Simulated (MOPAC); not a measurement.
# C2H8N2 (1,1-dimethylhydrazine): PM6-DH2

Wanted: a structure relaxation of C2H8N2 (1,1-dimethylhydrazine). 

Program for the calculation: MOPAC 23.2.5.

**The experiment to reproduce.**

From CRC Handbook of Chemistry and Physics, for the gas at 298.15 K: heat of formation 20.1 kcal/mol.

The runs below try to reproduce these values; the comparison stands at the end.

### Step 1. The structure to begin with

The species is C2H8N2 (12 atoms), typed as a singlet with charge 0. SMILES: `CN(C)N`. The start is not the relaxed shape. The run starts from this shape.

Bond lengths: C1–N2 1.454 Å, N2–C3 1.433 Å, N2–N4 1.436 Å, C1–H5 1.058 Å, C1–H6 1.124 Å, C1–H7 1.097 Å, C3–H8 1.092 Å, C3–H9 1.074 Å, C3–H10 1.098 Å, N4–H11 1.008 Å, N4–H12 1.015 Å. Some angles: C1–N2–C3 111.8°, C1–N2–N4 106.5°, C3–N2–N4 107.1°, N2–C1–H5 112.0°, N2–C1–H6 110.9°, N2–C1–H7 109.2°, N2–C3–H8 109.9°, N2–C3–H9 109.7°, N2–C3–H10 112.7°, N2–N4–H11 105.2°.

### Step 2. A geometry optimisation at PM6-DH2

Input file job.mop:

```
PM6-DH2 EF CYCLES=300 PRECISE BONDS GNORM=0.02 DISP AUX(PRECISION=9) THREADS=1
C2H8N2 optimise
CN(C)N
C     -0.559022     1.018253    -0.616255
N      0.248195    -0.163041    -0.357806
C      0.946285    -0.066816     0.890154
N     -0.666690    -1.264785    -0.246810
H     -1.068087     0.956091    -1.541301
H     -1.307223     1.180186     0.206981
H      0.090266     1.902658    -0.631601
H      1.609398     0.800920     0.878807
H      1.551071    -0.942298     1.035416
H      0.268158     0.033978     1.748243
H     -1.078647    -1.358935    -1.162288
H     -0.089611    -2.097963    -0.192987
```

Run with:

```bash
$ mopac job.mop
```

job.out:

```text
MOPAC v23.2.5
PM6-DH2 CALCULATION RESULTS

 *  PM6-DH2    - CORRECT DISPERSION AND HYDROGEN BOND TERMS USING PM6-DH2
 *  PRECISE    - TIGHTER CRITERIA TO BE USED
 *  EF         - USE EF ROUTINE FOR MINIMUM SEARCH
 *  THREADS=1  - MULTI-THREADING NOT USED
 *  CYCLES=    - DO A MAXIMUM OF 300 STEPS
 *  GNORM      - EXIT WHEN GRADIENT NORM DROPS BELOW 0.020
 *  AUX        - OUTPUT AUXILIARY INFORMATION
 *  DISP       - PRINT DISPERSION AND HYDROGEN BOND ENERGIES
 *  BONDS      - FINAL BOND-ORDER MATRIX TO BE PRINTED
PM6-DH2 EF CYCLES=300 PRECISE BONDS GNORM=0.02 DISP AUX(PRECISION=9) THREADS=1
 C2H8N2 optimise
 CN(C)N
   ATOM   CHEMICAL          X               Y               Z
  NUMBER   SYMBOL      (ANGSTROMS)     (ANGSTROMS)     (ANGSTROMS)

     1       C         -0.55902200  *   1.01825300  *  -0.61625500  *
     2       N          0.24819500  *  -0.16304100  *  -0.35780600  *
     3       C          0.94628500  *  -0.06681600  *   0.89015400  *
     4       N         -0.66669000  *  -1.26478500  *  -0.24681000  *
     5       H         -1.06808700  *   0.95609100  *  -1.54130100  *
     6       H         -1.30722300  *   1.18018600  *   0.20698100  *
     7       H          0.09026600  *   1.90265800  *  -0.63160100  *
     8       H          1.60939800  *   0.80092000  *   0.87880700  *
     9       H          1.55107100  *  -0.94229800  *   1.03541600  *
    10       H          0.26815800  *   0.03397800  *   1.74824300  *
    11       H         -1.07864700  *  -1.35893500  *  -1.16228800  *
    12       H         -0.08961100  *  -2.09796300  *  -0.19298700  *

          CARTESIAN COORDINATES

    NO.       ATOM           X           Y           Z

     1         C         -0.5590      1.0183     -0.6163
     2         N          0.2482     -0.1630     -0.3578
     3         C          0.9463     -0.0668      0.8902
     4         N         -0.6667     -1.2648     -0.2468
     5         H         -1.0681      0.9561     -1.5413
     6         H         -1.3072      1.1802      0.2070
     7         H          0.0903      1.9027     -0.6316
     8         H          1.6094      0.8009      0.8788
     9         H          1.5511     -0.9423      1.0354
    10         H          0.2682      0.0340      1.7482
    11         H         -1.0786     -1.3589     -1.1623
    12         H         -0.0896     -2.0980     -0.1930

           Empirical Formula: C2 H8 N2  =    12 atoms

      MOLECULAR POINT GROUP   :   Cs

      RHF CALCULATION, NO. OF DOUBLY OCCUPIED LEVELS = 13

          Geometry optimization using EF

          DIAGONAL MATRIX USED AS START HESSIAN

 CYCLE:     1 TIME:   0.000 TIME LEFT:  2.00D  GRAD.:   108.193 HEAT:  18.67379
 CYCLE:     2 TIME:   0.008 TIME LEFT:  2.00D  GRAD.:    65.004 HEAT:  15.21123
 CYCLE:     3 TIME:   0.000 TIME LEFT:  2.00D  GRAD.:    64.152 HEAT:  14.07097
 CYCLE:     4 TIME:   0.008 TIME LEFT:  2.00D  GRAD.:    25.708 HEAT:  12.78753
 CYCLE:     5 TIME:   0.000 TIME LEFT:  2.00D  GRAD.:    16.070 HEAT:  12.48323
 CYCLE:     6 TIME:   0.008 TIME LEFT:  2.00D  GRAD.:    16.547 HEAT:  12.28994
 CYCLE:     7 TIME:   0.000 TIME LEFT:  2.00D  GRAD.:     8.285 HEAT:  12.14521
 CYCLE:     8 TIME:   0.008 TIME LEFT:  2.00D  GRAD.:     6.018 HEAT:  12.11973
 CYCLE:     9 TIME:   0.000 TIME LEFT:  2.00D  GRAD.:     4.648 HEAT:  12.10274
 CYCLE:    10 TIME:   0.000 TIME LEFT:  2.00D  GRAD.:     4.245 HEAT:  12.08764
 CYCLE:    11 TIME:   0.008 TIME LEFT:  2.00D  GRAD.:     3.508 HEAT:  12.07269
 CYCLE:    12 TIME:   0.000 TIME LEFT:  2.00D  GRAD.:     5.005 HEAT:  12.06936
 CYCLE:    13 TIME:   0.000 TIME LEFT:  2.00D  GRAD.:     1.677 HEAT:  12.05888
 CYCLE:    14 TIME:   0.000 TIME LEFT:  2.00D  GRAD.:     1.596 HEAT:  12.05705
 CYCLE:    15 TIME:   0.008 TIME LEFT:  2.00D  GRAD.:     0.734 HEAT:  12.05537
 CYCLE:    16 TIME:   0.000 TIME LEFT:  2.00D  GRAD.:     0.577 HEAT:  12.05463
 CYCLE:    17 TIME:   0.000 TIME LEFT:  2.00D  GRAD.:     0.487 HEAT:  12.05435
 CYCLE:    18 TIME:   0.008 TIME LEFT:  2.00D  GRAD.:     0.340 HEAT:  12.05409
 CYCLE:    19 TIME:   0.000 TIME LEFT:  2.00D  GRAD.:     0.289 HEAT:  12.05384
 CYCLE:    20 TIME:   0.000 TIME LEFT:  2.00D  GRAD.:     0.305 HEAT:  12.05366
 CYCLE:    21 TIME:   0.000 TIME LEFT:  2.00D  GRAD.:     0.327 HEAT:  12.05339
 CYCLE:    22 TIME:   0.008 TIME LEFT:  2.00D  GRAD.:     0.322 HEAT:  12.05319
 CYCLE:    23 TIME:   0.000 TIME LEFT:  2.00D  GRAD.:     0.382 HEAT:  12.05282
 CYCLE:    24 TIME:   0.000 TIME LEFT:  2.00D  GRAD.:     0.395 HEAT:  12.05249
 CYCLE:    25 TIME:   0.008 TIME LEFT:  2.00D  GRAD.:     0.541 HEAT:  12.05158
 CYCLE:    26 TIME:   0.000 TIME LEFT:  2.00D  GRAD.:     0.440 HEAT:  12.05126
 CYCLE:    27 TIME:   0.000 TIME LEFT:  2.00D  GRAD.:     0.628 HEAT:  12.05031
 CYCLE:    28 TIME:   0.008 TIME LEFT:  2.00D  GRAD.:     0.491 HEAT:  12.04988
 CYCLE:    29 TIME:   0.000 TIME LEFT:  2.00D  GRAD.:     0.402 HEAT:  12.04900
 CYCLE:    30 TIME:   0.000 TIME LEFT:  2.00D  GRAD.:     0.265 HEAT:  12.04881
 CYCLE:    31 TIME:   0.000 TIME LEFT:  2.00D  GRAD.:     0.138 HEAT:  12.04871
 CYCLE:    32 TIME:   0.008 TIME LEFT:  2.00D  GRAD.:     0.065 HEAT:  12.04866
 CYCLE:    33 TIME:   0.000 TIME LEFT:  2.00D  GRAD.:     0.032 HEAT:  12.04865
 CYCLE:    34 TIME:   0.000 TIME LEFT:  2.00D  GRAD.:     0.046 HEAT:  12.04865
 CYCLE:    35 TIME:   0.000 TIME LEFT:  2.00D  GRAD.:     0.024 HEAT:  12.04865
 CYCLE:    36 TIME:   0.008 TIME LEFT:  2.00D  GRAD.:     0.022 HEAT:  12.04865
 CYCLE:    37 TIME:   0.000 TIME LEFT:  2.00D  GRAD.:     0.029 HEAT:  12.04864
 CYCLE:    38 TIME:   0.000 TIME LEFT:  2.00D  GRAD.:     0.025 HEAT:  12.04864
 CYCLE:    39 TIME:   0.008 TIME LEFT:  2.00D  GRAD.:     0.066 HEAT:  12.04864
 CYCLE:    40 TIME:   0.000 TIME LEFT:  2.00D  GRAD.:     0.047 HEAT:  12.04863
 CYCLE:    41 TIME:   0.000 TIME LEFT:  2.00D  GRAD.:     0.029 HEAT:  12.04863
 CYCLE:    42 TIME:   0.000 TIME LEFT:  2.00D  GRAD.:     0.029 HEAT:  12.04862
 CYCLE:    43 TIME:   0.008 TIME LEFT:  2.00D  GRAD.:     0.031 HEAT:  12.04861
 CYCLE:    44 TIME:   0.000 TIME LEFT:  2.00D  GRAD.:     0.026 HEAT:  12.04861
 CYCLE:    45 TIME:   0.000 TIME LEFT:  2.00D  GRAD.:     0.026 HEAT:  12.04860
 CYCLE:    46 TIME:   0.008 TIME LEFT:  2.00D  GRAD.:     0.024 HEAT:  12.04860
 CYCLE:    47 TIME:   0.000 TIME LEFT:  2.00D  GRAD.:     0.011 HEAT:  12.04860

     GRADIENT =  0.01130 IS LESS THAN CUTOFF =  0.02000

 -------------------------------------------------------------------------------
 PM6-DH2 EF CYCLES=300 PRECISE BONDS GNORM=0.02 DISP AUX(PRECISION=9) THREADS=1
 C2H8N2 optimise
 CN(C)N

     GEOMETRY OPTIMISED USING EIGENVECTOR FOLLOWING (EF).
     SCF FIELD WAS ACHIEVED

                              PM6-DH2 CALCULATION

          FINAL HEAT OF FORMATION =         12.04860 KCAL/MOL =      50.41133 KJ/MOL

          TOTAL ENERGY            =     -16429.16371 KCAL/MOL = ELECTRONIC ENERGY + CORE-CORE REPULSION
          ENERGY OF ATOMS         =      16441.65950 KCAL/MOL
                              SUM =         12.49579 KCAL/MOL
          DISPERSION ENERGY       =         -0.44593 KCAL/MOL
          MM CORRECTION FOR >N-   =         -0.00126 KCAL/MOL
                              SUM =         12.04860 KCAL/MOL = FINAL HEAT OF FORMATION

          TOTAL ENERGY            =       -712.43597 EV
          ELECTRONIC ENERGY       =      -2609.67356 EV
          CORE-CORE REPULSION     =       1897.23759 EV
          COSMO AREA              =        107.08 SQUARE ANGSTROMS
          COSMO VOLUME            =         92.38 CUBIC ANGSTROMS

          GRADIENT NORM           =          0.01130          =       0.00326 PER ATOM
          IONIZATION POTENTIAL    =          8.331606 EV
          HOMO LUMO ENERGIES (EV) =         -8.332  2.538
          NO. OF FILLED LEVELS    =         13
          MOLECULAR WEIGHT        =         60.0986         POINT GROUP:  Cs

          MOLECULAR DIMENSIONS (Angstroms)

            Atom       Atom       Distance
            H     9    H     5     4.24220
            H    11    H     7     3.57526
            H    10    N     2     1.60139

          SCF CALCULATIONS        =         52

          WALL-CLOCK TIME         =      0.133 SECONDS
          COMPUTATION TIME        =      0.128 SECONDS

   ATOM   CHEMICAL          X               Y               Z
  NUMBER   SYMBOL      (ANGSTROMS)     (ANGSTROMS)     (ANGSTROMS)

     1       C         -0.57863553  *   1.06082580  *  -0.60691582  *
     2       N          0.23776388  *  -0.17742102  *  -0.37320718  *
     3       C          0.97442973  *  -0.06095365  *   0.92991260  *
     4       N         -0.67442451  *  -1.30420678  *  -0.27409092  *
     5       H         -1.06598595  *   0.99202748  *  -1.59196928  *
     6       H         -1.35881758  *   1.24459328  *   0.14755737  *
     7       H          0.09761571  *   1.92836559  *  -0.63516069  *
     8       H          1.63232504  *   0.81991092  *   0.88514151  *
     9       H          1.61768449  *  -0.94492371  *   1.06177577  *
    10       H          0.32729265  *   0.02533953  *   1.81617098  *
    11       H         -1.13307070  *  -1.40668382  *  -1.18698914  *
    12       H         -0.10345021  *  -2.15062885  *  -0.16563327  *

                             CARTESIAN COORDINATES

   1    C       -0.578635534     1.060825802    -0.606915818
   2    N        0.237763884    -0.177421024    -0.373207176
   3    C        0.974429730    -0.060953652     0.929912601
   4    N       -0.674424505    -1.304206784    -0.274090919
   5    H       -1.065985949     0.992027485    -1.591969285
   6    H       -1.358817582     1.244593275     0.147557368
   7    H        0.097615713     1.928365589    -0.635160687
   8    H        1.632325041     0.819910916     0.885141511
   9    H        1.617684488    -0.944923715     1.061775770
  10    H        0.327292651     0.025339527     1.816170981
  11    H       -1.133070699    -1.406683823    -1.186989141
  12    H       -0.103450208    -2.150628850    -0.165633270

           Empirical Formula: C2 H8 N2  =    12 atoms

      MOLECULAR POINT GROUP   :   Cs

                  EIGENVALUES
 -32.29535 -27.56089 -24.82723 -21.59505 -17.04295 -16.63208 -15.24097 -14.06828
 -13.20511 -13.05093 -12.59106 -11.56688  -8.33161   2.53850   4.05988   4.46820
   5.55680   5.67559   5.67601   5.81409   6.01528   6.36323   6.43694   6.73561

              NET ATOMIC CHARGES AND DIPOLE CONTRIBUTIONS

  ATOM NO.   TYPE          CHARGE      No. of ELECS.   s-Pop       p-Pop
    1          C          -0.350298        4.3503     1.09241     3.25789
    2          N          -0.168374        5.1684     1.66878     3.49959
    3          C          -0.350370        4.3504     1.09242     3.25795
    4          N          -0.440170        5.4402     1.63340     3.80677
    5          H           0.149333        0.8507     0.85067
    6          H           0.144556        0.8554     0.85544
    7          H           0.151952        0.8480     0.84805
    8          H           0.151978        0.8480     0.84802
    9          H           0.149326        0.8507     0.85067
   10          H           0.144572        0.8554     0.85543
   11          H           0.208758        0.7912     0.79124
   12          H           0.208736        0.7913     0.79126
 DIPOLE           X         Y         Z       TOTAL
 POINT-CHG.     0.270     0.573     0.147     0.651
 HYBRID         0.003    -0.227    -0.166     0.281
 SUM            0.272     0.346    -0.019     0.441

          ATOMIC ORBITAL ELECTRON POPULATIONS

     Atom    s        px        py        pz
    1  C   1.09241   1.09930   1.00354   1.15505
    2  N   1.66878   1.18609   1.01186   1.30164
    3  C   1.09242   1.09623   1.16527   0.99646
    4  N   1.63340   1.29523   1.08663   1.42491
    5  H   0.85067
    6  H   0.85544
    7  H   0.84805
    8  H   0.84802
    9  H   0.85067
   10  H   0.85543
   11  H   0.79124
   12  H   0.79126

          BONDING CONTRIBUTION OF EACH M.O.

  1.4102  1.6587  1.9799  1.6999  1.9584  1.9005  1.5817  1.9792  1.9442  1.9902
  1.9900  0.7888  0.6526 -2.0420 -1.9798 -1.9257 -1.9532 -1.9635 -1.9580 -1.9665
 -1.9424 -1.9446 -1.9298 -1.9288

            (VALENCIES)   BOND ORDERS

     1  C     (3.925)     2  N 0.989     6  H 0.968     5  H 0.967     7  H 0.965    12  H 0.011

     2  N     (2.990)     4  N 0.993     3  C 0.989     1  C 0.989

     3  C     (3.925)     2  N 0.989    10  H 0.968     9  H 0.967     8  H 0.965    11  H 0.011

     4  N     (2.914)     2  N 0.993    11  H 0.942    12  H 0.942

     5  H     (0.978)     1  C 0.967

     6  H     (0.979)     1  C 0.968

     7  H     (0.977)     1  C 0.965

     8  H     (0.977)     3  C 0.965

     9  H     (0.978)     3  C 0.967

    10  H     (0.979)     3  C 0.968

    11  H     (0.956)     4  N 0.942     3  C 0.011

    12  H     (0.956)     4  N 0.942     1  C 0.011

 *                    *
 * JOB ENDED NORMALLY *
 *                    *

 TOTAL JOB TIME:             0.13 SECONDS

 == MOPAC DONE ==
```

It took 0.16 s on 1 thread of Arm Neoverse N1, shared host.

Steps, from the record of the run:

| step | energy from the first frame kept (eV) | largest force (eV/Å) |
| --- | --- | --- |
| 0 | 0.0000 | 2.4602 |
| 2 | -0.1996 | 1.4333 |
| 4 | -0.2684 | 0.3607 |
| 6 | -0.2831 | 0.2050 |
| 8 | -0.2849 | 0.1116 |
| 10 | -0.2863 | 0.0734 |
| 12 | -0.2868 | 0.0333 |
| 14 | -0.2870 | 0.0132 |
| 16 | -0.2870 | 0.0121 |
| 18 | -0.2871 | 0.0072 |
| 20 | -0.2871 | 0.0083 |
| 22 | -0.2871 | 0.0075 |
| 24 | -0.2872 | 0.0127 |
| 26 | -0.2872 | 0.0136 |
| 28 | -0.2873 | 0.0096 |
| 30 | -0.2873 | 0.0028 |
| 32 | -0.2873 | 0.0006 |
| 34 | -0.2873 | 0.0006 |
| 36 | -0.2873 | 0.0008 |
| 38 | -0.2873 | 0.0016 |
| 40 | -0.2873 | 0.0007 |
| 42 | -0.2873 | 0.0006 |
| 44 | -0.2873 | 0.0005 |
| 46 | -0.2873 | 0.0002 |

After the run. Bond lengths: C1–N2 1.501 Å, N2–C3 1.501 Å, N2–N4 1.453 Å, C1–H5 1.101 Å, C1–H6 1.101 Å, C1–H7 1.100 Å, C3–H8 1.100 Å, C3–H9 1.101 Å, C3–H10 1.101 Å, N4–H11 1.027 Å, N4–H12 1.027 Å. Some angles: C1–N2–C3 109.7°, C1–N2–N4 108.0°, C3–N2–N4 108.0°, N2–C1–H5 109.2°, N2–C1–H6 114.6°, N2–C1–H7 108.7°, N2–C3–H8 108.7°, N2–C3–H9 109.2°, N2–C3–H10 114.6°, N2–N4–H11 107.3°.

### Step 3. Results

At PM6-DH2:

| quantity | value |
| --- | --- |
| total energy at the end | -26.18154 Eh |
| dipole moment | 0.44 D |
| HOMO energy | -8.33 eV |
| LUMO energy | 2.54 eV |
| HOMO–LUMO gap | 10.87 eV |
| dispersion energy | -1.87 kJ/mol |
| heat of formation | 12.0 kcal/mol |

In words: At the final geometry: Bond lengths: C1–N2 1.501 Å, N2–C3 1.501 Å, N2–N4 1.453 Å, C1–H5 1.101 Å, C1–H6 1.101 Å, C1–H7 1.100 Å, C3–H8 1.100 Å, C3–H9 1.101 Å, C3–H10 1.101 Å, N4–H11 1.027 Å, N4–H12 1.027 Å. Some angles: C1–N2–C3 109.7°, C1–N2–N4 108.0°, C3–N2–N4 108.0°, N2–C1–H5 109.2°, N2–C1–H6 114.6°, N2–C1–H7 108.7°, N2–C3–H8 108.7°, N2–C3–H9 109.2°, N2–C3–H10 114.6°, N2–N4–H11 107.3°. The optimisation took 46 steps and changed the energy by -0.287 eV. The measured heat of formation at 298 K is 20.1 kcal/mol (CRC Handbook of Chemistry and Physics); the method is off by -8.1 kcal/mol.
